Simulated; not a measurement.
Task: Na (bcc (W type), Im-3m) is relaxed with DFT-PBE with PAW potentials. What lattice parameters of the conventional cell result?

Result: a = 4.197 Å.

Measured, for comparison: a (Å) 4.214 [static lattice; 0 K; as given in Daniel Mejia-Rodriguez, S. B. Trickey, Physical review. B. (2018), arXiv:1807.09216] against 4.197. The calculation is for a static lattice.

The PBE relaxation kept the symmetry of its start.

Potentials: the later of the program's two PAW sets.
